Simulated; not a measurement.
# C3H5NO: one molecule under many settings

How do the results and run time of C3H5NO respond when the settings are drawn wide?

Method: the settings change from run to run; program: unnamed code, Gaussian basis.

### 1 The relaxed structure

The geometry comes from an earlier relaxation with PBE0-D4 in a triple-zeta def2 set; it is a stationary point, not always the lowest conformer.

SMILES `N=CC1CO1`, 10 atoms, charge 0, spin multiplicity 1.

Atoms are counted from 1 here; the program's logs count them from 0.

Bond lengths: N1–C2 1.263 Å, N1–H6 1.019 Å, C2–C3 1.474 Å, C2–H7 1.099 Å, C3–C4 1.466 Å, C3–O5 1.423 Å, C3–H8 1.087 Å, C4–O5 1.409 Å, C4–H9 1.087 Å, C4–H10 1.088 Å. Angles: C2–N1–H6 111.1°, N1–C2–C3 120.6°, N1–C2–H7 124.7°, C3–C2–H7 114.6°, C2–C3–C4 119.8°, C2–C3–O5 115.4°, C2–C3–H8 115.5°, C4–C3–O5 58.4°, C4–C3–H8 119.2°, O5–C3–H8 115.8°, C3–C4–O5 59.3°, C3–C4–H9 118.6°, C3–C4–H10 119.5°, O5–C4–H9 115.8°, O5–C4–H10 115.5°, H9–C4–H10 115.8°, C3–O5–C4 62.3°.

Geometry (Å):

```xyz
10

N    -1.3713    1.3312    0.9242
C    -0.4078    0.5244    0.7982
C    -0.3180   -0.3609   -0.3771
C     0.9924   -0.6774   -0.9522
O     0.3139   -1.6156   -0.1493
H    -1.2822    1.8792    1.7782
H     0.4126    0.4115    1.5199
H    -1.1970   -0.3826   -1.0156
H     1.0518   -0.9152   -2.0111
H     1.8887   -0.2456   -0.5121
```

### 2 PBE0/def2-mTZVPP

Options: multiplicity 3, finite nuclei, D4 dispersion, the search for lower states set to full.

File in.yaml:

```yaml
crystal:
  periodic: [false, false, false]
  atoms:
    - {symbol: N, position_ang: [-1.371288, 1.331156, 0.924236]}
    - {symbol: C, position_ang: [-0.407799, 0.524428, 0.798193]}
    - {symbol: C, position_ang: [-0.317970, -0.360878, -0.377106]}
    - {symbol: C, position_ang: [0.992410, -0.677439, -0.952182]}
    - {symbol: O, position_ang: [0.313881, -1.615628, -0.149304]}
    - {symbol: H, position_ang: [-1.282158, 1.879214, 1.778240]}
    - {symbol: H, position_ang: [0.412620, 0.411498, 1.519942]}
    - {symbol: H, position_ang: [-1.197046, -0.382599, -1.015595]}
    - {symbol: H, position_ang: [1.051797, -0.915234, -2.011125]}
    - {symbol: H, position_ang: [1.888655, -0.245616, -0.512098]}
basis:
  gaussian: {orbitals: def2-mTZVPP, nuclear_model: gaussian}
magnetization: {spin_polarized: true, initial_magnetization: 2}
hamiltonian: {xc: {name: PBE0}, dispersion: d4}
scf: {lower_state_search: full}
```

Launch:

```sh
$ dft run in.yaml --threads 2 --pin off --events-out ev --progress --plain --max-ram 4352MiB
```

The log of the run:

```text
Functional definition: PBE0
  name "PBE0"
  cite "Adamo & Barone, J. Chem. Phys. 110, 6158 (1999) doi:10.1063/1.478522"
  cite "Perdew, Burke & Ernzerhof, Phys. Rev. Lett. 77, 3865 (1996) doi:10.1103/PhysRevLett.77.3865"
  parent pbe
  parameter a = 0.25
  parameter kappa = 0.804
  parameter beta = 0.06672455060314922
  exchange = (1 - a)*pbe_x(kappa = kappa, mu = beta*pi^2/3) + a*exact_x
  correlation = pbe_c(beta = beta)
1147 factors; their error is unknown
mean field evaluation 1: about -6709.5579 eV, gradient 4.1e1 eV
mean field evaluation 2: about -6690.7301 eV, gradient 6.8e1 eV
mean field evaluation 4: about -6716.8248 eV, gradient 1.4e1 eV
mean field evaluation 8: about -6717.7058 eV, gradient 9.1e-1 eV
mean field evaluation 16: about -6717.7159 eV, gradient 2.9e-2 eV
mean field evaluation 32: about -6717.7162 eV, gradient 6.3e-5 eV
mean field evaluation 64: about -6709.1299 eV, gradient 3.0e1 eV
mean field evaluation 96: about -6717.7162 eV, gradient 6.1e-6 eV
mean field evaluation 128: about -6717.7162 eV, gradient 1.8e-5 eV
mean field evaluation 160: about -6717.7162 eV, gradient 5.4e-4 eV
mean field evaluation 192: about -6717.7162 eV, gradient 2.7e-3 eV
mean field evaluation 224: about -6717.5148 eV, gradient 6.2e0 eV
mean field evaluation 256: about -6717.4267 eV, gradient 4.9e0 eV
mean field -6717.71623171 eV, -246.8715180839 hartree, gradient 1.4e-5 eV, S^2 2.007440; 11 other end points of the search recorded, 0 dependent functions left out
reference -6717.71625534 eV, -246.8715189521 hartree; 20, 18 occupied and 110, 112 virtual orbitals, 1147 factors
Total energy: -6717.85229729 eV, -246.8765184016 hartree
```

Run time: 11 s. Hardware: 2 threads of AMD EPYC 9B45, shared host.

⟨S²⟩ 2.007.

### 3 wB97/6-31++G**

Set apart from the defaults: finite nuclei.

in.yaml: that of step 2 with these lines changed.

```diff
@@ -14,5 +14,4 @@
 basis:
-  gaussian: {orbitals: def2-mTZVPP, nuclear_model: gaussian}
-magnetization: {spin_polarized: true, initial_magnetization: 2}
-hamiltonian: {xc: {name: PBE0}, dispersion: d4}
-scf: {lower_state_search: full}
+  gaussian: {orbitals: "6-31++G**", nuclear_model: gaussian}
+hamiltonian: {xc: {name: wB97}}
+output: {forces: true}
```

The command is unchanged.

The log of the run:

```text
Functional definition: wB97
  name "wB97"
  cite "Chai & Head-Gordon, J. Chem. Phys. 128, 084106 (2008) doi:10.1063/1.2834918"
  cite "Becke, J. Chem. Phys. 107, 8554 (1997) doi:10.1063/1.475007"
  parameter omega = 0.4/bohr
  parameter cx1 = 1.13116
  parameter cx2 = -2.74915
  parameter cx3 = 12.0900
  parameter cx4 = -5.71642
  parameter css1 = -2.55352
  parameter css2 = 11.8926
  parameter css3 = -26.9452
  parameter css4 = 17.0927
  parameter cos1 = 3.99051
  parameter cos2 = -17.0066
  parameter cos3 = 1.07292
  parameter cos4 = 8.88211
  # The coefficients of nought are those of the uniform gas.
  exchange = spin_sum(e_x_unif_sr(omega)*poly(b97_u_x, 1, cx1, cx2, cx3, cx4)) + exact_x_lr(omega)
  correlation = spin_sum(e_c_pw_same_spin*poly(b97_u_same, 1, css1, css2, css3, css4))
      + integral(e_c_pw_opposite_spin*poly(b97_u_opposite, 1, cos1, cos2, cos3, cos4))
1238 factors; their error is unknown
445 factors; integrals over basis functions are off by at most 1.8e-5 eV
mean field evaluation 1: about -6722.6924 eV, gradient 4.5e1 eV
mean field evaluation 2: about -6724.0565 eV, gradient 4.1e1 eV
mean field evaluation 4: about -6727.0123 eV, gradient 2.0e0 eV
mean field evaluation 8: about -6727.0238 eV, gradient 7.9e-2 eV
mean field evaluation 16: about -6726.9367 eV, gradient 7.8e-5 eV
mean field -6726.93667622 eV, -247.2103631698 hartree, gradient 3.7e-5 eV, S^2 0.000000; 0 other end points of the search recorded, 0 dependent functions left out
the calculation of the forces begins
reference -6726.93665360 eV, -247.2103623383 hartree; 19, 19 occupied and 106, 106 virtual orbitals, 1238 factors
Total energy: -6726.93665360 eV, -247.2103623383 hartree
Atom 0 at    -1.371288     1.331156     0.924236 Å, force    -0.472758     0.345285    -0.043023 eV/Å
Atom 1 at    -0.407799     0.524428     0.798193 Å, force     0.357741    -0.140265     0.265422 eV/Å
Atom 2 at    -0.317970    -0.360878    -0.377106 Å, force    -0.019172    -0.115422    -0.324549 eV/Å
Atom 3 at     0.992410    -0.677439    -0.952182 Å, force     0.086609     0.185622    -0.160843 eV/Å
Atom 4 at     0.313881    -1.615628    -0.149304 Å, force    -0.079310    -0.299540     0.201520 eV/Å
Atom 5 at    -1.282158     1.879214     1.778240 Å, force     0.024362     0.040255     0.085432 eV/Å
Atom 6 at     0.412620     0.411498     1.519942 Å, force     0.082646     0.011162     0.105582 eV/Å
Atom 7 at    -1.197046    -0.382599    -1.015595 Å, force    -0.146635    -0.016611    -0.071737 eV/Å
Atom 8 at     1.051797    -0.915234    -2.011125 Å, force     0.027845    -0.056578    -0.128742 eV/Å
Atom 9 at     1.888655    -0.245616    -0.512098 Å, force     0.138672     0.046092     0.070938 eV/Å
Dipole moment:     0.404361     0.247934     0.007399 e Å
```

Wall time 2.1 s (2 threads of AMD EPYC 9B45, shared host).

Largest force 0.587 eV/Å, dipole 2.28 D.

### 4 wB97M-V/STO-3G

in.yaml: that of step 3 with these lines changed.

```diff
@@ -14,4 +14,4 @@
 basis:
-  gaussian: {orbitals: "6-31++G**", nuclear_model: gaussian}
-hamiltonian: {xc: {name: wB97}}
+  gaussian: {orbitals: STO-3G}
+hamiltonian: {xc: {name: wB97M-V}}
 output: {forces: true}
```

Launched as before.

The log of the run:

```text
Functional definition: wB97M-V
  name "wB97M-V"
  cite "Mardirossian & Head-Gordon, J. Chem. Phys. 144, 214110 (2016) doi:10.1063/1.4952647"
  cite "Becke, J. Chem. Phys. 107, 8554 (1997) doi:10.1063/1.475007"
  cite "Vydrov & Van Voorhis, J. Chem. Phys. 133, 244103 (2010) doi:10.1063/1.3521275"
  # Of w^i u^j: cxij and so on, Table III.
  parameter omega = 0.3/bohr
  parameter cx = 0.15
  parameter cx01 = 1.007
  parameter cx10 = 0.259
  parameter css00 = 0.443
  parameter css04 = -1.437
  parameter css10 = -4.535
  parameter css20 = -3.390
  parameter css43 = 4.278
  parameter cos00 = 1.000
  parameter cos10 = 1.358
  parameter cos20 = 2.924
  parameter cos21 = -8.812
  parameter cos60 = -1.390
  parameter cos61 = 9.142
  parameter b = 6.0
  parameter c = 0.01
  gx(w, u) = 1 - cx + cx01*u + cx10*w
  gss(w, u) = css00 + css04*u^4 + css10*w + css20*w^2 + css43*w^4*u^3
  gos(w, u) = cos00 + cos10*w + (cos20 + cos21*u)*w^2 + (cos60 + cos61*u)*w^6
  exchange = spin_sum(e_x_unif_sr(omega)*gx(b97_w, b97_u_x)) + cx*exact_x_sr(omega) + exact_x_lr(omega)
  correlation = spin_sum(e_c_pw_mod_same_spin*gss(b97_w, b97_u_same))
      + integral(e_c_pw_mod_opposite_spin*gos(b97_w_opposite, b97_u_opposite)) + vv10(b, c)
424 factors; integrals over basis functions are off by at most 3.2e-5 eV
155 factors; integrals over basis functions are off by at most 1.4e-6 eV
mean field evaluation 1: about -6636.4480 eV, gradient 3.3e1 eV
mean field evaluation 2: about -6637.1167 eV, gradient 3.4e1 eV
mean field evaluation 4: about -6639.9662 eV, gradient 1.5e0 eV
mean field evaluation 8: about -6639.8998 eV, gradient 8.5e-2 eV
mean field -6639.89981517 eV, -244.0118175219 hartree, gradient 4.8e-5 eV, S^2 0.000000; 0 other end points of the search recorded, 0 dependent functions left out
the calculation of the forces begins
reference -6639.89983980 eV, -244.0118184267 hartree; 19, 19 occupied and 11, 11 virtual orbitals, 424 factors
Total energy: -6639.89983980 eV, -244.0118184267 hartree
Atom 0 at    -1.371288     1.331156     0.924236 Å, force    -3.013817     0.820185    -2.060156 eV/Å
Atom 1 at    -0.407799     0.524428     0.798193 Å, force     1.934225    -0.458572     1.135695 eV/Å
Atom 2 at    -0.317970    -0.360878    -0.377106 Å, force    -1.639032     0.653514    -0.443297 eV/Å
Atom 3 at     0.992410    -0.677439    -0.952182 Å, force     1.935717     0.641824    -1.429483 eV/Å
Atom 4 at     0.313881    -1.615628    -0.149304 Å, force    -0.236546    -3.295722     1.524695 eV/Å
Atom 5 at    -1.282158     1.879214     1.778240 Å, force     0.436136     1.120240     2.117164 eV/Å
Atom 6 at     0.412620     0.411498     1.519942 Å, force     0.389665    -0.120963     0.201867 eV/Å
Atom 7 at    -1.197046    -0.382599    -1.015595 Å, force    -0.541780     0.194852    -0.421735 eV/Å
Atom 8 at     1.051797    -0.915234    -2.011125 Å, force     0.203720     0.050521    -0.655121 eV/Å
Atom 9 at     1.888655    -0.245616    -0.512098 Å, force     0.531711     0.394121     0.030370 eV/Å
Dipole moment:     0.297649     0.150134     0.088960 e Å
```

Wall time 1.3 s (2 threads of AMD EPYC 9B45, shared host).

Largest force 3.742 eV/Å, dipole 1.66 D.

### 5 SVWN5/x2c-TZVPPall

Set apart from the defaults: multiplicity 3, the search for lower states set to full.

in.yaml: that of step 4 with these lines changed.

```diff
@@ -14,4 +14,5 @@
 basis:
-  gaussian: {orbitals: STO-3G}
-hamiltonian: {xc: {name: wB97M-V}}
-output: {forces: true}
+  gaussian: {orbitals: x2c-TZVPPall}
+magnetization: {spin_polarized: true, initial_magnetization: 2}
+hamiltonian: {xc: {name: SVWN5}}
+scf: {lower_state_search: full}
```

Launched as before.

The log of the run:

```text
Functional definition: SVWN5
  name "SVWN5"
  cite "Dirac, Proc. Camb. Phil. Soc. 26, 376 (1930) doi:10.1017/S0305004100016108"
  cite "Slater, Phys. Rev. 81, 385 (1951) doi:10.1103/PhysRev.81.385"
  cite "Vosko, Wilk & Nusair, Can. J. Phys. 58, 1200 (1980) doi:10.1139/p80-159"
  exchange = slater_x
  correlation = vwn5_c
1141 factors; their error is unknown
mean field evaluation 1: about -6655.5897 eV, gradient 6.1e1 eV
mean field evaluation 2: about -6498.8982 eV, gradient 1.5e2 eV
mean field evaluation 4: about -6668.0411 eV, gradient 3.4e1 eV
mean field evaluation 8: about -6673.4056 eV, gradient 2.1e0 eV
mean field evaluation 16: about -6673.4058 eV, gradient 1.7e-2 eV
mean field evaluation 32: about -6673.4058 eV, gradient 4.3e-5 eV
mean field evaluation 64: about -6655.8495 eV, gradient 5.4e1 eV
mean field evaluation 96: about -6531.9119 eV, gradient 1.5e2 eV
mean field evaluation 128: about -6673.4058 eV, gradient 5.3e-5 eV
mean field evaluation 160: about -6515.5866 eV, gradient 1.5e2 eV
mean field evaluation 192: about -6671.5914 eV, gradient 2.0e1 eV
mean field evaluation 224: about -6673.4196 eV, gradient 1.6e0 eV
mean field evaluation 256: about -6673.4332 eV, gradient 1.1e-1 eV
mean field evaluation 288: about -6673.4058 eV, gradient 1.4e-2 eV
mean field -6673.40575389 eV, -245.2431380586 hartree, gradient 4.3e-5 eV, S^2 2.002857; 14 other end points of the search recorded, 0 dependent functions left out
reference -6673.40578889 eV, -245.2431393447 hartree; 20, 18 occupied and 205, 207 virtual orbitals, 1141 factors
Total energy: -6673.40578889 eV, -245.2431393447 hartree
Relativity: scalar
```

It took 8.5 s on 2 threads of AMD EPYC 9B45, shared host; peak memory 0.64 GiB.

⟨S²⟩ 2.003.

[end of part 1 of 2]
